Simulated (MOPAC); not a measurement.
MOPAC input (PM6):

```
PM6 1SCF CHARGE=-1 GEO-OK AUX(PRECISION=9) THREADS=1
C2H4N

C    -0.00057004 1   -0.31181269 1    0.74007182 1
N     0.02938010 1    0.91168497 1    0.00335163 1
C    -0.01933190 1   -0.30575827 1   -0.74234220 1
H    -0.91576511 1   -0.64498574 1    1.27877186 1
H    -0.94790174 1   -0.63461530 1   -1.26041085 1
H     0.90477721 1   -0.70356922 1    1.25549129 1
H     0.87264057 1   -0.69319879 1   -1.28369143 1
```

Output:

```
 *******************************************************************************
 **                                                                           **
 **                              MOPAC v23.2.5                                **
 **                                                                           **
 *******************************************************************************
 ** MOPAC's Digital Object Identifier: https://doi.org/10.5281/zenodo.6511958 **
 **                                                                           **
 ** Please cite the open-source release paper for use of this MOPAC version:  **
 ** J. E. Moussa and J. J. P. Stewart (2026)                                  **
 ** MOPAC: An open-source semiempirical molecular orbital program             **
 ** J. Open Source Softw., 11(119), 8025, https://doi.org/10.21105/joss.08025 **
 *******************************************************************************

                              PM6 CALCULATION RESULTS

 *******************************************************************************
 *  PM6        - The PM6 Hamiltonian to be used
 *  GEO-OK     - OVERRIDE INTERATOMIC DISTANCE AND OTHER SAFETY CHECKS
 *
 *
 *
 *                 CHARGE ON SYSTEM = -1
 *
 *
 *
 *  1SCF       - DO 1 SCF AND THEN STOP
 *  AUX        - OUTPUT AUXILIARY INFORMATION
 *******************************************************************************
PM6 1SCF CHARGE=-1 GEO-OK AUX(PRECISION=9) THREADS=1
 C2H4N

   ATOM   CHEMICAL          X               Y               Z
  NUMBER   SYMBOL      (ANGSTROMS)     (ANGSTROMS)     (ANGSTROMS)

     1       C         -0.00057004  *  -0.31181269  *   0.74007182  *
     2       N          0.02938010  *   0.91168497  *   0.00335163  *
     3       C         -0.01933190  *  -0.30575827  *  -0.74234220  *
     4       H         -0.91576511  *  -0.64498574  *   1.27877186  *
     5       H         -0.94790174  *  -0.63461530  *  -1.26041085  *
     6       H          0.90477721  *  -0.70356922  *   1.25549129  *
     7       H          0.87264057  *  -0.69319879  *  -1.28369143  *

          CARTESIAN COORDINATES

    NO.       ATOM           X           Y           Z

     1         C         -0.0006     -0.3118      0.7401
     2         N          0.0294      0.9117      0.0034
     3         C         -0.0193     -0.3058     -0.7423
     4         H         -0.9158     -0.6450      1.2788
     5         H         -0.9479     -0.6346     -1.2604
     6         H          0.9048     -0.7036      1.2555
     7         H          0.8726     -0.6932     -1.2837

 General Reference for PM6:
 "Optimization of Parameters for Semiempirical Methods V: Modification of NDDO Approximations
 and Application to 70 Elements", J. J. P. Stewart, J. Mol. Mod., 13, 1173-1213 (2007)
 URL: https://link.springer.com/article/10.1007/s00894-007-0233-4

           Empirical Formula: C2 H4 N  =     7 atoms

      MOLECULAR POINT GROUP   :   C2v

      RHF CALCULATION, NO. OF DOUBLY OCCUPIED LEVELS = 9

 -------------------------------------------------------------------------------
 PM6 1SCF CHARGE=-1 GEO-OK AUX(PRECISION=9) THREADS=1
 C2H4N

     1SCF WAS SPECIFIED, SO BFGS WAS NOT USED
     SCF FIELD WAS ACHIEVED

                              PM6 CALCULATION
                                                       MOPAC v23.2.5 Linux

          FINAL HEAT OF FORMATION =         57.88979 KCAL/MOL =     242.21087 KJ/MOL

          COSMO AREA              =         80.69 SQUARE ANGSTROMS
          COSMO VOLUME            =         63.15 CUBIC ANGSTROMS

          IONIZATION POTENTIAL    =          0.984505 EV
          HOMO LUMO ENERGIES (EV) =         -0.985  9.642
          NO. OF FILLED LEVELS    =          9
          MOLECULAR WEIGHT        =         42.0603         POINT GROUP:  C2v

          MOLECULAR DIMENSIONS (Angstroms)

            Atom       Atom       Distance
            H     6    H     5     3.12521
            H     4    H     7     2.96036
            N     2    H     4     1.58161

          SCF CALCULATIONS        =          1

   ATOM   CHEMICAL          X               Y               Z
  NUMBER   SYMBOL      (ANGSTROMS)     (ANGSTROMS)     (ANGSTROMS)

     1       C         -0.00057004  *  -0.31181269  *   0.74007182  *
     2       N          0.02938010  *   0.91168497  *   0.00335163  *
     3       C         -0.01933190  *  -0.30575827  *  -0.74234220  *
     4       H         -0.91576511  *  -0.64498574  *   1.27877186  *
     5       H         -0.94790174  *  -0.63461530  *  -1.26041085  *
     6       H          0.90477721  *  -0.70356922  *   1.25549129  *
     7       H          0.87264057  *  -0.69319879  *  -1.28369143  *

                             CARTESIAN COORDINATES

   1    C       -0.000570040    -0.311812690     0.740071820
   2    N        0.029380100     0.911684970     0.003351630
   3    C       -0.019331900    -0.305758270    -0.742342200
   4    H       -0.915765110    -0.644985740     1.278771860
   5    H       -0.947901740    -0.634615300    -1.260410850
   6    H        0.904777210    -0.703569220     1.255491290
   7    H        0.872640570    -0.693198790    -1.283691430

           Empirical Formula: C2 H4 N  =     7 atoms

      MOLECULAR POINT GROUP   :   C2v

                  EIGENVALUES
 -25.24208 -15.11580 -14.66499 -10.27594  -7.55362  -6.46031  -5.99642  -3.49222
  -0.98450   9.64188  11.27559  11.31485  11.50429  11.70971  11.74085  12.08095

              NET ATOMIC CHARGES AND DIPOLE CONTRIBUTIONS

  ATOM NO.   TYPE          CHARGE      No. of ELECS.   s-Pop       p-Pop
    1          C          -0.218568        4.2186     1.05680     3.16177
    2          N          -0.810643        5.8106     1.85472     3.95593
    3          C          -0.218568        4.2186     1.05680     3.16177
    4          H           0.061945        0.9381     0.93806
    5          H           0.061945        0.9381     0.93806
    6          H           0.061945        0.9381     0.93806
    7          H           0.061945        0.9381     0.93806
 DIPOLE           X         Y         Z       TOTAL
 POINT-CHG.    -0.109    -3.395    -0.012     3.396
 HYBRID        -0.029    -0.904    -0.003     0.904
 SUM           -0.139    -4.298    -0.016     4.301

          ATOMIC ORBITAL ELECTRON POPULATIONS

     Atom    s        px        py        pz
    1  C   1.05680   1.05386   1.13640   0.97151
    2  N   1.85472   1.90921   1.02848   1.01824
    3  C   1.05680   1.05372   1.13786   0.97020
    4  H   0.93806
    5  H   0.93806
    6  H   0.93806
    7  H   0.93806

 **********************
 *                    *
 * JOB ENDED NORMALLY *
 *                    *
 **********************

 == MOPAC DONE ==
```

The dipole moment of an ion depends on the origin.
